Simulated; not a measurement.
InAgSe2:
```cif
data_Ag4In4Se8
_chemical_formula_sum 'Ag4 Se8 In4'
_space_group_name_H-M_alt 'I-42d'
_space_group_IT_number 122
_space_group_name_Hall 'I -4 2bw'
_cell_length_a 6.06270
_cell_length_b 6.06270
_cell_length_c 11.87699
_cell_angle_alpha 90.000
_cell_angle_beta 90.000
_cell_angle_gamma 90.000
loop_
_atom_site_label
_atom_site_type_symbol
_atom_site_symmetry_multiplicity
_atom_site_Wyckoff_symbol
_atom_site_fract_x
_atom_site_fract_y
_atom_site_fract_z
_atom_site_occupancy
Ag1 Ag 4 a 0.00000 0.00000 0.00000 1
Se1 Se 8 d 0.24972 0.25000 0.12500 1
In1 In 4 b 0.00000 0.00000 0.50000 1
```
(The calculation used a cell of 8 atoms; values per cell refer to that cell.)

Relaxed with PBEsol. PBEsol (plane waves, PAW) gives no gap.

Task: What gap does HSE06 give on the same cell (PAW)?

Result: 0.87 eV. The hybrid was solved on a coarser mesh and at special points; the gap given is the minimum over both. On such a mesh it can open a false gap in a semimetal.

```json
[
 {"k": "Γ", "v1 PBEsol": "-0.12", "c1 PBEsol": "0.02", "v1 HSE06": "0.00", "c1 HSE06": "0.87"},
 {"k": "M", "v1 PBEsol": "-0.93", "c1 PBEsol": "2.19", "v1 HSE06": "?", "c1 HSE06": "?"},
 {"k": "X", "v1 PBEsol": "-0.50", "c1 PBEsol": "1.30", "v1 HSE06": "?", "c1 HSE06": "?"},
 {"k": "P", "v1 PBEsol": "-0.71", "c1 PBEsol": "1.63", "v1 HSE06": "-0.77", "c1 HSE06": "2.59"},
 {"k": "N", "v1 PBEsol": "-0.52", "c1 PBEsol": "2.03", "v1 HSE06": "-0.58", "c1 HSE06": "3.02"},
 {"k": "S0", "v1 PBEsol": "-0.55", "c1 PBEsol": "2.13", "v1 HSE06": "?", "c1 HSE06": "?"},
 {"k": "R", "v1 PBEsol": "-0.69", "c1 PBEsol": "1.52", "v1 HSE06": "?", "c1 HSE06": "?"}
]
```

Task: Top valence (v1) and lowest conduction level (c1) in eV from each method's valence maximum (which need not be a listed point): supply the withheld HSE06 values.

Result: 
- X, v1 HSE06: -0.57
- X, c1 HSE06: 2.30
- S0, v1 HSE06: -0.62
- S0, c1 HSE06: 3.12
- R, v1 HSE06: -0.76
- R, c1 HSE06: 2.52
- M, v1 HSE06: -1.04
- M, c1 HSE06: 3.16

Cost on shared cores: the PBEsol run (SCF on a 10×10×10 mesh, then bands and DOS) around 12 core-minutes (rough), the HSE06 run (SCF on 4×4×4, then a few points) around 17 core-minutes (rough); the tasks are unlike.

The cell was relaxed with PBEsol under the symmetry of its start. No spin polarisation was allowed. The measured gap is 1.24 eV (direct or pseudo-direct at Γ; temperature not stated; as given in Arghya Ghosh, Subrata Jana, Dimple Rani et al., Physical review. B. (2024), arXiv:2401.16805), which this level misses. Scalar-relativistic: spin–orbit coupling is off unless named, which matters more the heavier the elements.

Potentials: the later of the program's two PAW sets.
